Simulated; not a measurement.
# BSiH2 (doublet): correlated methods under varied settings at scale of all distances = 1.722, part 2 of 2

Gaussian basis; the settings change from run to run. Earlier steps stand in the parts before.

## (4) CCSDT(Q)/B/STO-3G

File in.yaml:

```yaml
crystal:
  periodic: [false, false, false]
  atoms:
    - {symbol: Si, position_ang: [-0.146372, 0.000001, 0.851164]}
    - {symbol: B, position_ang: [0.152350, -0.000002, -2.500096]}
    - {symbol: H, position_ang: [1.222231, -2.078175, 1.549293]}
    - {symbol: H, position_ang: [1.222232, 2.078177, 1.549290]}
basis:
  gaussian: {orbitals: STO-3G}
magnetization: {spin_polarized: true, initial_magnetization: 1}
hamiltonian: {xc: {name: B3LYP}}
correlation: {method: ccsdt_q_b, electrons: all}
accuracy: high
scf: {lower_state_search: off}
```

Command:

```sh
dft run in.yaml --threads 1 --pin off --events-out ev --progress --plain --max-ram 2393MiB
```

The log of the run:

```text
Functional definition: B3LYP
  name "B3LYP"
  cite "Stephens, Devlin, Chabalowski & Frisch, J. Phys. Chem. 98, 11623 (1994) doi:10.1021/j100096a001"
  cite "Becke, Phys. Rev. A 38, 3098 (1988) doi:10.1103/PhysRevA.38.3098"
  cite "Lee, Yang & Parr, Phys. Rev. B 37, 785 (1988) doi:10.1103/PhysRevB.37.785"
  cite "Vosko, Wilk & Nusair, Can. J. Phys. 58, 1200 (1980) doi:10.1139/p80-159"
  parameter a0 = 0.2
  parameter ax = 0.72
  parameter ac = 0.81
  exchange = (1 - a0 - ax)*slater_x + ax*b88_x + a0*exact_x
  correlation = (1 - ac)*vwn_rpa_c + ac*lyp_c
these checks for a lower state are left out or cut short: stability, starts, cluster_reference, orbital_swaps, neighbouring_geometries, increment
249 factors; integrals over basis functions are off by at most 2.4e-8 eV
mean field evaluation 1: about -8459.7056 eV, gradient 1.8e1 eV
mean field evaluation 2: about -8459.7026 eV, gradient 1.8e1 eV
mean field evaluation 4: about -8461.9769 eV, gradient 1.9e1 eV
mean field evaluation 8: about -8461.9770 eV, gradient 1.9e1 eV
mean field evaluation 16: about -8469.4582 eV, gradient 3.0e-3 eV
mean field -8469.45824042 eV, -311.2468495306 hartree, gradient 7.7e-8 eV, S^2 1.729072; 0 other end points of the search recorded, 0 dependent functions left out
reference -8449.46680084 eV, -310.5121776766 hartree; 11, 10 occupied and 5, 6 virtual orbitals, 249 factors
second order -1.47909492 eV of doubles, -0.71424103 eV of singles
cycle   1  -2.92063012 eV  change   -6.8e-1 eV  update   1.2e-1
cycle   2  -3.48264799 eV  change   -5.6e-1 eV  update   6.1e-2
cycle   3  -3.52908730 eV  change   -4.6e-2 eV  update   3.4e-2
cycle   4  -3.57947225 eV  change   -5.0e-2 eV  update   2.9e-2
cycle   5  -3.66066107 eV  change   -8.1e-2 eV  update   2.7e-2
cycle   6  -3.84165776 eV  change   -1.8e-1 eV  update   2.5e-2
cycle   7  -3.90073315 eV  change   -5.9e-2 eV  update   2.3e-2
cycle   8  -3.89374970 eV  change    7.0e-3 eV  update   1.5e-2
cycle   9  -3.98723472 eV  change   -9.3e-2 eV  update   1.3e-2
cycle  10  -3.99635751 eV  change   -9.1e-3 eV  update   1.5e-2
cycle  11  -4.00389104 eV  change   -7.5e-3 eV  update   9.3e-3
cycle  12  -4.03039281 eV  change   -2.7e-2 eV  update   8.4e-3
cycle  13  -4.03949908 eV  change   -9.1e-3 eV  update   4.4e-3
cycle  14  -4.03341745 eV  change    6.1e-3 eV  update   2.8e-3
cycle  15  -4.03816947 eV  change   -4.8e-3 eV  update   2.0e-3
cycle  16  -4.03677117 eV  change    1.4e-3 eV  update   1.8e-3
cycle  17  -4.03619736 eV  change    5.7e-4 eV  update   1.6e-3
cycle  18  -4.03644970 eV  change   -2.5e-4 eV  update   1.5e-3
cycle  19  -4.03517066 eV  change    1.3e-3 eV  update   1.3e-3
cycle  20  -4.03540634 eV  change   -2.4e-4 eV  update   1.0e-3
cycle  21  -4.03492459 eV  change    4.8e-4 eV  update   9.3e-4
cycle  22  -4.03471902 eV  change    2.1e-4 eV  update   8.6e-4
cycle  23  -4.03466620 eV  change    5.3e-5 eV  update   8.2e-4
cycle  24  -4.03544068 eV  change   -7.7e-4 eV  update   7.4e-4
cycle  25  -4.03609107 eV  change   -6.5e-4 eV  update   6.6e-4
cycle  26  -4.03694487 eV  change   -8.5e-4 eV  update   6.2e-4
cycle  27  -4.03761058 eV  change   -6.7e-4 eV  update   5.6e-4
cycle  28  -4.03810755 eV  change   -5.0e-4 eV  update   4.6e-4
cycle  29  -4.03830480 eV  change   -2.0e-4 eV  update   4.4e-4
cycle  30  -4.03859256 eV  change   -2.9e-4 eV  update   4.3e-4
cycle  31  -4.03895635 eV  change   -3.6e-4 eV  update   3.9e-4
cycle  32  -4.03936574 eV  change   -4.1e-4 eV  update   3.6e-4
cycle  33  -4.03962986 eV  change   -2.6e-4 eV  update   3.1e-4
cycle  34  -4.03997750 eV  change   -3.5e-4 eV  update   2.9e-4
cycle  35  -4.04015215 eV  change   -1.7e-4 eV  update   2.6e-4
cycle  36  -4.04033030 eV  change   -1.8e-4 eV  update   2.6e-4
cycle  37  -4.04040867 eV  change   -7.8e-5 eV  update   2.5e-4
cycle  38  -4.04039745 eV  change    1.1e-5 eV  update   2.2e-4
cycle  39  -4.04027645 eV  change    1.2e-4 eV  update   2.2e-4
cycle  40  -4.04014130 eV  change    1.4e-4 eV  update   2.0e-4
cycle  41  -4.04006605 eV  change    7.5e-5 eV  update   1.9e-4
cycle  42  -4.03992048 eV  change    1.5e-4 eV  update   1.8e-4
cycle  43  -4.03978987 eV  change    1.3e-4 eV  update   1.6e-4
cycle  44  -4.03959804 eV  change    1.9e-4 eV  update   1.6e-4
cycle  45  -4.03940790 eV  change    1.9e-4 eV  update   1.1e-4
cycle  46  -4.03925688 eV  change    1.5e-4 eV  update   1.2e-4
cycle  47  -4.03906579 eV  change    1.9e-4 eV  update   8.6e-5
cycle  48  -4.03896284 eV  change    1.0e-4 eV  update   8.0e-5
cycle  49  -4.03891038 eV  change    5.2e-5 eV  update   6.6e-5
cycle  50  -4.03889181 eV  change    1.9e-5 eV  update   5.5e-5
cycle  51  -4.03891454 eV  change   -2.3e-5 eV  update   5.7e-5
cycle  52  -4.03895119 eV  change   -3.7e-5 eV  update   5.2e-5
cycle  53  -4.03895453 eV  change   -3.3e-6 eV  update   4.6e-5
cycle  54  -4.03896002 eV  change   -5.5e-6 eV  update   3.9e-5
cycle  55  -4.03896144 eV  change   -1.4e-6 eV  update   2.9e-5
cycle  56  -4.03896885 eV  change   -7.4e-6 eV  update   2.8e-5
cycle  57  -4.03898924 eV  change   -2.0e-5 eV  update   2.4e-5
cycle  58  -4.03901681 eV  change   -2.8e-5 eV  update   2.6e-5
cycle  59  -4.03905305 eV  change   -3.6e-5 eV  update   1.7e-5
cycle  60  -4.03908372 eV  change   -3.1e-5 eV  update   1.6e-5
cycle  61  -4.03910633 eV  change   -2.3e-5 eV  update   1.5e-5
cycle  62  -4.03912305 eV  change   -1.7e-5 eV  update   1.3e-5
cycle  63  -4.03912944 eV  change   -6.4e-6 eV  update   1.2e-5
cycle  64  -4.03913325 eV  change   -3.8e-6 eV  update   1.1e-5
cycle  65  -4.03913764 eV  change   -4.4e-6 eV  update   1.0e-5
cycle  66  -4.03914234 eV  change   -4.7e-6 eV  update   9.8e-6
cycle  67  -4.03914969 eV  change   -7.4e-6 eV  update   9.4e-6
cycle  68  -4.03915818 eV  change   -8.5e-6 eV  update   9.2e-6
cycle  69  -4.03917071 eV  change   -1.3e-5 eV  update   8.5e-6
cycle  70  -4.03918084 eV  change   -1.0e-5 eV  update   9.3e-6
cycle  71  -4.03918530 eV  change   -4.5e-6 eV  update   8.2e-6
cycle  72  -4.03918633 eV  change   -1.0e-6 eV  update   7.4e-6
cycle  73  -4.03918252 eV  change    3.8e-6 eV  update   6.8e-6
cycle  74  -4.03917850 eV  change    4.0e-6 eV  update   7.3e-6
cycle  75  -4.03917535 eV  change    3.2e-6 eV  update   6.3e-6
cycle  76  -4.03917389 eV  change    1.5e-6 eV  update   5.3e-6
cycle  77  -4.03917270 eV  change    1.2e-6 eV  update   5.2e-6
cycle  78  -4.03917003 eV  change    2.7e-6 eV  update   4.0e-6
cycle  79  -4.03916724 eV  change    2.8e-6 eV  update   3.9e-6
cycle  80  -4.03916288 eV  change    4.4e-6 eV  update   4.1e-6
cycle  81  -4.03915876 eV  change    4.1e-6 eV  update   2.8e-6
cycle  82  -4.03915463 eV  change    4.1e-6 eV  update   2.8e-6
cycle  83  -4.03915103 eV  change    3.6e-6 eV  update   2.1e-6
cycle  84  -4.03914930 eV  change    1.7e-6 eV  update   2.2e-6
cycle  85  -4.03914839 eV  change    9.1e-7 eV  update   1.9e-6
cycle  86  -4.03914827 eV  change    1.2e-7 eV  update   1.6e-6
cycle  87  -4.03914838 eV  change   -1.1e-7 eV  update   1.5e-6
cycle  88  -4.03914812 eV  change    2.6e-7 eV  update   1.3e-6
cycle  89  -4.03914781 eV  change    3.1e-7 eV  update   1.2e-6
cycle  90  -4.03914730 eV  change    5.1e-7 eV  update   9.6e-7
cycle  91  -4.03914683 eV  change    4.7e-7 eV  update   9.7e-7
cycle  92  -4.03914662 eV  change    2.2e-7 eV  update   9.8e-7
cycle  93  -4.03914686 eV  change   -2.4e-7 eV  update   7.3e-7
cycle  94  -4.03914717 eV  change   -3.1e-7 eV  update   7.2e-7
cycle  95  -4.03914785 eV  change   -6.8e-7 eV  update   6.6e-7
cycle  96  -4.03914847 eV  change   -6.2e-7 eV  update   5.9e-7
cycle  97  -4.03914904 eV  change   -5.8e-7 eV  update   5.7e-7
cycle  98  -4.03914924 eV  change   -1.9e-7 eV  update   5.2e-7
cycle  99  -4.03914927 eV  change   -3.5e-8 eV  update   4.8e-7
cycle 100  -4.03914920 eV  change    7.2e-8 eV  update   4.3e-7
cycle 101  -4.03914920 eV  change   -2.7e-9 eV  update   4.4e-7
cycle 102  -4.03914928 eV  change   -7.6e-8 eV  update   4.2e-7
cycle 103  -4.03914955 eV  change   -2.7e-7 eV  update   3.7e-7
cycle 104  -4.03914974 eV  change   -1.8e-7 eV  update   3.6e-7
cycle 105  -4.03915009 eV  change   -3.5e-7 eV  update   3.3e-7
cycle 106  -4.03915018 eV  change   -8.8e-8 eV  update   3.1e-7
cycle 107  -4.03915015 eV  change    2.6e-8 eV  update   2.8e-7
cycle 108  -4.03914998 eV  change    1.7e-7 eV  update   2.7e-7
cycle 109  -4.03914975 eV  change    2.3e-7 eV  update   2.4e-7
cycle 110  -4.03914954 eV  change    2.2e-7 eV  update   2.2e-7
cycle 111  -4.03914943 eV  change    1.1e-7 eV  update   2.2e-7
cycle 112  -4.03914939 eV  change    4.0e-8 eV  update   1.9e-7
cycle 113  -4.03914938 eV  change    5.6e-9 eV  update   1.8e-7
cycle 114  -4.03914935 eV  change    2.8e-8 eV  update   1.6e-7
cycle 115  -4.03914933 eV  change    2.6e-8 eV  update   1.5e-7
cycle 116  -4.03914925 eV  change    8.1e-8 eV  update   1.3e-7
cycle 117  -4.03914916 eV  change    8.9e-8 eV  update   1.2e-7
cycle 118  -4.03914905 eV  change    1.0e-7 eV  update   1.0e-7
cycle 119  -4.03914896 eV  change    9.1e-8 eV  update   8.8e-8
cycle 120  -4.03914894 eV  change    1.9e-8 eV  update   8.8e-8
cycle 121  -4.03914898 eV  change   -3.3e-8 eV  update   7.0e-8
cycle 122  -4.03914904 eV  change   -5.8e-8 eV  update   6.6e-8
cycle 123  -4.03914912 eV  change   -8.3e-8 eV  update   6.7e-8
cycle 124  -4.03914916 eV  change   -3.7e-8 eV  update   5.5e-8
cycle 125  -4.03914919 eV  change   -3.9e-8 eV  update   5.6e-8
cycle 126  -4.03914921 eV  change   -1.9e-8 eV  update   4.7e-8
cycle 127  -4.03914923 eV  change   -1.3e-8 eV  update   4.6e-8
cycle 128  -4.03914924 eV  change   -9.5e-9 eV  update   4.0e-8
cycle 129  -4.03914925 eV  change   -1.2e-8 eV  update   3.7e-8
cycle 130  -4.03914927 eV  change   -1.8e-8 eV  update   3.4e-8
cycle 131  -4.03914929 eV  change   -2.8e-8 eV  update   3.1e-8
cycle 132  -4.03914932 eV  change   -2.7e-8 eV  update   3.3e-8
cycle 133  -4.03914934 eV  change   -2.3e-8 eV  update   3.2e-8
cycle 134  -4.03914935 eV  change   -9.4e-9 eV  update   2.9e-8
cycle 135  -4.03914936 eV  change   -9.9e-9 eV  update   3.2e-8
cycle 136  -4.03914936 eV  change    1.7e-9 eV  update   2.7e-8
cycle 137  -4.03914936 eV  change    2.8e-9 eV  update   2.8e-8
cycle 138  -4.03914936 eV  change   6.0e-10 eV  update   2.4e-8
cycle 139  -4.03914936 eV  change   -1.9e-9 eV  update   2.4e-8
cycle 140  -4.03914936 eV  change   -2.6e-9 eV  update   2.2e-8
cycle 141  -4.03914937 eV  change   -1.9e-9 eV  update   2.1e-8
cycle 142  -4.03914936 eV  change    5.6e-9 eV  update   2.2e-8
cycle 143  -4.03914934 eV  change    1.7e-8 eV  update   1.8e-8
cycle 144  -4.03914932 eV  change    2.6e-8 eV  update   1.6e-8
cycle 145  -4.03914929 eV  change    2.2e-8 eV  update   1.7e-8
cycle 146  -4.03914928 eV  change    1.8e-8 eV  update   1.4e-8
cycle 147  -4.03914927 eV  change    9.4e-9 eV  update   1.3e-8
cycle 148  -4.03914926 eV  change    5.7e-9 eV  update   1.1e-8
cycle 149  -4.03914926 eV  change    2.3e-9 eV  update   1.1e-8
cycle 150  -4.03914926 eV  change   9.5e-11 eV  update   9.0e-9
cycle 151  -4.03914926 eV  change    1.5e-9 eV  update   8.0e-9
cycle 152  -4.03914925 eV  change    2.3e-9 eV  update   7.2e-9
cycle 153  -4.03914925 eV  change    4.1e-9 eV  update   6.0e-9
cycle 154  -4.03914925 eV  change    4.1e-9 eV  update   5.5e-9
cycle 155  -4.03914925 eV  change    1.7e-9 eV  update   5.2e-9
cycle 156  -4.03914924 eV  change   7.7e-10 eV  update   4.6e-9
cycle 157  -4.03914924 eV  change  -1.5e-10 eV  update   4.2e-9
cycle 158  -4.03914925 eV  change   -1.2e-9 eV  update   4.0e-9
cycle 159  -4.03914925 eV  change   -1.4e-9 eV  update   3.6e-9
cycle 160  -4.03914925 eV  change   -1.1e-9 eV  update   3.5e-9
cycle 161  -4.03914925 eV  change  -1.3e-10 eV  update   3.4e-9
cycle 162  -4.03914925 eV  change   3.4e-10 eV  update   3.3e-9
cycle 163  -4.03914925 eV  change   7.7e-10 eV  update   3.3e-9
cycle 164  -4.03914925 eV  change  -5.0e-11 eV  update   3.2e-9
cycle 165  -4.03914925 eV  change   -1.0e-9 eV  update   3.2e-9
cycle 166  -4.03914925 eV  change   -3.5e-9 eV  update   3.2e-9
cycle 167  -4.03914925 eV  change   -2.9e-9 eV  update   2.8e-9
cycle 168  -4.03914926 eV  change   -3.4e-9 eV  update   2.7e-9
cycle 169  -4.03914926 eV  change   -2.0e-9 eV  update   2.2e-9
perturbative correction -0.03179253 eV, -0.0011683541 hartree
Total energy: -8453.53774264 eV, -310.6617820282 hartree
Checks for a lower state left out: stability, starts, cluster_reference, orbital_swaps, neighbouring_geometries, increment
```

It took 14 s on 1 thread of Intel Xeon 6975P-C, shared host; peak memory 0.47 GiB.

From the report: ⟨S²⟩ of the determinant 1.729 (pure doublet: 0.75); correlation -4.0709 eV; T1 0.057; largest double amplitude 0.30. The determinant is far from a pure spin state, so its energy mixes those of several spin states (harmless only where they are near-degenerate, as at dissociation). The orbitals are Kohn-Sham ones, so correlation energy and T1 don't compare with those on Hartree-Fock orbitals.

## (5) All runs side by side

```csv
level,correlated,functions,energy (eV),time
MP2 on UHF/def2-SVP,outside noble gas,42,-8554.4065,2 s
BCCD on ROHF/cc-pVDZ,valence,42,-8559.6916,12 s
CCSDT(Q)/B/STO-3G (on B3LYP orbitals),all,16,-8453.5377,14 s
```

## (6) What came out

What follows sums up all 2 parts.

| quantity | value |
| --- | --- |
| runs | 3 |
| quickest | MP2 on UHF/def2-SVP, 2 s |
| slowest | CCSDT(Q)/B/STO-3G (on B3LYP orbitals), 14 s |

What this shows: Total energies in different bases, with other cores or another treatment of relativity can't be set against each other. CCSDT(Q)/B/STO-3G (on B3LYP orbitals) took 7 times as long as MP2 on UHF/def2-SVP; the jobs differ in more than the method.
